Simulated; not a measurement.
**H2O (SMILES O): BCCD(T)/aug-cc-pVTZ**

Aim: the vertical electron affinity of H2O at BCCD(T)/aug-cc-pVTZ, from 2 runs. 

The calculation is run with an electronic-structure code.

24 further runs of the same task are left out: 24 set aside as unsound or not needed.

**What is known from experiment.**

The water molecule has been measured as vapour, isolated in solid neon, and enclosed singly in $\mathrm{C_{60}}$, where the cage alters its properties.

Infrared absorption of solid $\mathrm{H_2O@C_{60}}$ at 5 K puts the bending fundamental $\nu_2$ at $1569.2\ \mathrm{cm^{-1}}$ for ortho and $1571.0\ \mathrm{cm^{-1}}$ for para water, and the symmetric stretch $\nu_1$ at $3573.2$ and $3573.7\ \mathrm{cm^{-1}}$ respectively [2]. The antisymmetric stretch $\nu_3$, an average of two rovibrational lines, is $3659.6\ \mathrm{cm^{-1}}$ [2]. Combination bands lie at $5205.2$ ($\nu_2+\nu_3$), $6716.6$ ($2\nu_2+\nu_3$, 10 K) and $7065.8\ \mathrm{cm^{-1}}$ ($\nu_1+\nu_3$) [2]. The overtones $2\nu_2$, $3105.5\ \mathrm{cm^{-1}}$ at 10 K, and $2\nu_1$, $7027.0\ \mathrm{cm^{-1}}$, are estimates from para lines less their rotational energy [2]. Relative to free water, the cage lowers the bend and its overtone by 1.6% and the other frequencies by about 2.4% [2]. In solid neon at 6.5 K, a water band in the bending region appears at $1595.9\ \mathrm{cm^{-1}}$ [3]. Anharmonicity places the fundamentals of free water below its harmonic wavenumbers, by roughly $180\ \mathrm{cm^{-1}}$ for the stretches and $50\ \mathrm{cm^{-1}}$ for the bend, and the cage shift is additional.

The caged molecule also absorbs at $110\ \mathrm{cm^{-1}}$ through quantised motion of its centre of mass [2]. Fitted ground-state rotational constants, which absorb translation–rotation coupling, are $A=24.15\pm0.17$, $B=15.3\pm0.8$ and $C=8.48\pm0.07\ \mathrm{cm^{-1}}$ [2]. The dipole moment is $0.50\pm0.05$ D from infrared intensities, against $0.51\pm0.05$ D from earlier dielectric measurements [2]. Both are about a quarter of the free-molecule value, a reduction ascribed to the opposing dipole induced in the cage [2].

For $\mathrm{H_2{}^{17}O}$ vapour at 0.1–0.3 Pa, Lamb-dip spectroscopy gives $216698971.73\pm0.02$ MHz for the $1_{11}\leftarrow0_{00}$ line of the $(200)\leftarrow(000)$ overtone, with hyperfine structure removed [4]. This is a single rovibrational line, not the band origin. The $^{17}\mathrm{O}$ quadrupole coupling constants in the excited (200) state are $\chi_{aa}=-8.86\pm0.09$ and $\chi_{bb}=-1.86\pm0.14$ MHz, with $3\sigma$ uncertainties [4].

Electron impact gives an appearance energy of $12.6\pm0.5$ eV for $\mathrm{H_2O^+}$, measured on residual water from a copper carboxylate sample [5]. Emission from excited $\mathrm{H_2O^+}$ in high bending levels begins at $15.8\pm0.3$ eV, compared with an earlier $15.0\pm0.5$ eV [1]; these are not lowest ionisation energies.

Dissociation to $\mathrm{OH}(A\,^2\Sigma^+)$ has an emission threshold of $9.4\pm0.3$ eV, just above the thermochemical minimum, while an earlier measurement gave $9.0\pm0.3$ eV [1]. The two agree within their uncertainties. Balmer-$\alpha$ emission from the hydrogen fragment starts at $17.74\pm0.3$ eV, and emission from $\mathrm{OH^+}(A\,^3\Pi)$ at about $23.0\pm0.3$ eV [1]. The latter exceeds its thermochemical minimum by more than 1 eV, so it is better read as an onset of detectable emission than as a reaction energy.

Sources

[1] "Diagnostics of collisions between electrons and water molecules in near-ultraviolet and visible wavelengths" (2019, arXiv:1909.08878)
[2] "Infrared spectroscopy of endohedral water in C$_{60}$" (2021, arXiv:2102.06389)
[3] "Separate silicate and carbonaceous solids formed from mixed atomic and molecular species diffusing in neon ice" (2020, arXiv:2002.10728)
[4] "Hyperfine-Resolved Near-Infrared Spectra of H217O" (2021, doi:10.1021/acs.jpca.1c05681)
[5] "Electron interaction with copper(II) carboxylate compounds" (2018, doi:10.3762/bjnano.9.38)

This is context; the session makes no direct comparison.

### Step 1. The structure to begin with

H2O has 3 atoms, charge 0, and is taken as a singlet. As SMILES, `O`. The shape is that of a PBE0-D4/def2-TZVP optimisation.

Bond lengths: O1–H2 0.960 Å, O1–H3 0.960 Å. Angles: H2–O1–H3 105.1°.

### Step 2. The energy at BCCD(T)/aug-cc-pVTZ

Input file input.yaml:

```yaml
basis:
  gaussian:
    orbitals: aug-cc-pVTZ
crystal:
  periodic: [false, false, false]
  atoms:
    - {symbol: O, position_ang: [-0.302700, 0.200200, -0.140600]}
    - {symbol: H, position_ang: [0.466500, 0.548400, 0.315300]}
    - {symbol: H, position_ang: [-0.163800, -0.748600, -0.174700]}
correlation:
  method: bccd_t
  frozen_orbitals: {H: 0, O: 1}
accuracy: high
scf:
  omitted_lower_state_checks: [cluster_reference, increment]
```

The run is started by

```console
$ dft run input.yaml --threads 1 --pin off --max-ram 3480MiB --events-out events.jsonl --progress --plain --runs-dir runs
```

Standard output:

```text
Warning: RAYON_NUM_THREADS=1 ignored (pool sized by the plan → 1); use --threads N
Functional definition: HF
  name "HF"
  exchange = exact_x
  correlation = 0
these checks for a lower state are left out or cut short: cluster_reference, increment
1351 factors; integrals over basis functions are off by at most 2.9e-9 eV
mean field evaluation 1: about -2067.8355 eV, gradient 3.4e1 eV
mean field evaluation 2: about -2067.8354 eV, gradient 3.4e1 eV
mean field evaluation 4: about -2069.7033 eV, gradient 1.4e0 eV
mean field evaluation 8: about -2069.7110 eV, gradient 4.3e-5 eV
mean field -2069.71097672 eV, -76.0604754940 hartree, gradient 1.6e-8 eV, S^2 0.000000; 0 other end points of the search recorded, 0 dependent functions left out
1 core orbitals not correlated: weight in the atoms' cores, before any rotation towards them, 1.000 or more for the frozen orbitals, at most 0.000 for the correlated occupied ones
reference -2069.71097672 eV, -76.0604754940 hartree; 4, 4 occupied and 87, 87 virtual orbitals, 1351 factors
second order -7.30606190 eV of doubles, -0.00000000 eV of singles
cycle   1  -7.26750513 eV  change    3.9e-2 eV  update   4.8e-2
cycle   2  -7.39492005 eV  change   -1.3e-1 eV  update   1.3e-2
cycle   3  -7.42741930 eV  change   -3.2e-2 eV  update   6.3e-3
cycle   4  -7.42330479 eV  change    4.1e-3 eV  update   1.5e-3
cycle   5  -7.42264156 eV  change    6.6e-4 eV  update   5.2e-4
cycle   6  -7.42265219 eV  change   -1.1e-5 eV  update   1.4e-4
cycle   7  -7.42261065 eV  change    4.2e-5 eV  update   3.9e-5
cycle   8  -7.42258921 eV  change    2.1e-5 eV  update   1.0e-5
cycle   9  -7.42258702 eV  change    2.2e-6 eV  update   3.0e-6
cycle  10  -7.42258603 eV  change    9.8e-7 eV  update   7.7e-7
cycle  11  -7.42258572 eV  change    3.1e-7 eV  update   2.7e-7
cycle  12  -7.42258601 eV  change   -2.8e-7 eV  update   1.1e-7
cycle  13  -7.42258605 eV  change   -4.6e-8 eV  update   4.5e-8
cycle  14  -7.42258611 eV  change   -5.5e-8 eV  update   2.2e-8
cycle  15  -7.42258612 eV  change   -1.2e-8 eV  update   1.3e-8
cycle  16  -7.42258606 eV  change    5.8e-8 eV  update   9.7e-8
cycle  17  -7.42258610 eV  change   -3.5e-8 eV  update   2.2e-8
cycle  18  -7.42258609 eV  change    5.2e-9 eV  update   9.7e-9
cycle  19  -7.42258609 eV  change    2.8e-9 eV  update   2.2e-9
cycle  20  -7.42258609 eV  change  -2.1e-10 eV  update  7.7e-10
perturbative correction -0.24710600 eV, -0.0090809781 hartree
Total energy: -2077.38066881 eV, -76.3423314796 hartree
Checks for a lower state left out: cluster_reference, increment
```

It took 4.5 s on 1 thread of Arm Neoverse V2, shared host; peak memory 0.56 GiB.

### Step 3. The doublet anion, same level

Input file job.yaml:

```yaml
crystal:
  periodic: [false, false, false]
  atoms:
    - symbol: O
      position_ang: [-0.302700, 0.200200, -0.140600]
    - symbol: H
      position_ang: [0.466500, 0.548400, 0.315300]
    - symbol: H
      position_ang: [-0.163800, -0.748600, -0.174700]
basis:
  gaussian:
    orbitals: aug-cc-pVTZ
total_charge: -1
magnetization:
  spin_polarized: true
  initial_magnetization: 1
correlation:
  method: bccd_t
  frozen_orbitals: {H: 0, O: 1}
accuracy: high
scf:
  omitted_lower_state_checks: [cluster_reference, increment]
```

The run is started by

```console
$ dft run job.yaml --threads 1 --pin off --max-ram 3480MiB --events-out events.jsonl --progress --plain --runs-dir runs
```

Standard output:

```text
Warning: RAYON_NUM_THREADS=1 ignored (pool sized by the plan → 1); use --threads N
[... 4 set-up lines as earlier in the session ...]
these checks for a lower state are left out or cut short: cluster_reference, increment
1351 factors; integrals over basis functions are off by at most 2.9e-9 eV
mean field evaluation 1: about -2066.3593 eV, gradient 2.3e1 eV
mean field evaluation 2: about -2066.3651 eV, gradient 2.3e1 eV
mean field evaluation 4: about -2068.8706 eV, gradient 1.8e0 eV
mean field evaluation 8: about -2068.9204 eV, gradient 1.7e-1 eV
mean field evaluation 16: about -2068.9210 eV, gradient 6.9e-7 eV
mean field evaluation 32: about -2068.9205 eV, gradient 3.9e-2 eV
mean field evaluation 64: about -2068.5460 eV, gradient 5.7e-1 eV
mean field -2068.92098131 eV, -76.0314436981 hartree, gradient 5.1e-8 eV, S^2 0.750286; 4 other end points of the search recorded, 0 dependent functions left out
1 core orbitals not correlated: weight in the atoms' cores, before any rotation towards them, 1.000 or more for the frozen orbitals, at most 0.000 for the correlated occupied ones
reference -2068.92098131 eV, -76.0314436981 hartree; 5, 4 occupied and 86, 87 virtual orbitals, 1351 factors
second order -7.45403741 eV of doubles, -0.00000000 eV of singles
cycle   1  -7.40427133 eV  change    5.0e-2 eV  update   5.8e-2
cycle   2  -7.55561527 eV  change   -1.5e-1 eV  update   2.0e-2
cycle   3  -7.59347913 eV  change   -3.8e-2 eV  update   1.3e-2
cycle   4  -7.58116117 eV  change    1.2e-2 eV  update   4.6e-3
cycle   5  -7.57615746 eV  change    5.0e-3 eV  update   1.7e-3
cycle   6  -7.57588289 eV  change    2.7e-4 eV  update   5.5e-4
cycle   7  -7.57591647 eV  change   -3.4e-5 eV  update   1.8e-4
cycle   8  -7.57591013 eV  change    6.3e-6 eV  update   5.4e-5
cycle   9  -7.57592978 eV  change   -2.0e-5 eV  update   1.8e-5
cycle  10  -7.57592889 eV  change    9.0e-7 eV  update   5.0e-6
cycle  11  -7.57593359 eV  change   -4.7e-6 eV  update   1.7e-6
cycle  12  -7.57593350 eV  change    9.0e-8 eV  update   5.5e-7
cycle  13  -7.57593366 eV  change   -1.6e-7 eV  update   2.4e-7
cycle  14  -7.57593373 eV  change   -6.3e-8 eV  update   1.0e-7
cycle  15  -7.57593369 eV  change    4.3e-8 eV  update   4.3e-8
cycle  16  -7.57593364 eV  change    4.5e-8 eV  update   2.7e-8
cycle  17  -7.57593363 eV  change    7.5e-9 eV  update   2.0e-8
cycle  18  -7.57593367 eV  change   -4.0e-8 eV  update   5.5e-8
cycle  19  -7.57593367 eV  change  -5.7e-10 eV  update   1.6e-8
cycle  20  -7.57593368 eV  change   -3.4e-9 eV  update   8.7e-9
cycle  21  -7.57593368 eV  change   -2.1e-9 eV  update   5.9e-9
cycle  22  -7.57593368 eV  change  -8.4e-10 eV  update   3.0e-9
cycle  23  -7.57593368 eV  change   3.0e-11 eV  update   1.0e-9
perturbative correction -0.27346831 eV, -0.0100497751 hartree
Total energy: -2076.77038330 eV, -76.3199039008 hartree
Checks for a lower state left out: cluster_reference, increment
```

Run time: 14 s. Hardware: 1 thread of Arm Neoverse V2, shared host; peak memory 1.1 GiB.

### Step 4. What came out

At BCCD(T)/aug-cc-pVTZ, 1 core orbital frozen:

```
                                                 quantity         value
                                singlet H2O: total energy  -76.34233 Eh
  singlet H2O: correlation energy (1 core orbital frozen)    -281.9 mEh
                              singlet H2O: (T) correction     -9.08 mEh
                              doublet anion: total energy  -76.31990 Eh
doublet anion: correlation energy (1 core orbital frozen)    -288.5 mEh
                            doublet anion: (T) correction    -10.05 mEh
         doublet anion: ⟨S²⟩ of the reference determinant         0.750
        vertical electron affinity (to the doublet anion)     -0.610 eV
```

In words: The anion lies 0.61 eV (58.9 kJ/mol) above the neutral: the electron isn't bound at this level, and such a value depends on the basis. The triples (singlet H2O) make up 3.2 % of the correlation energy. The triples (doublet anion) make up 3.5 % of the correlation energy.
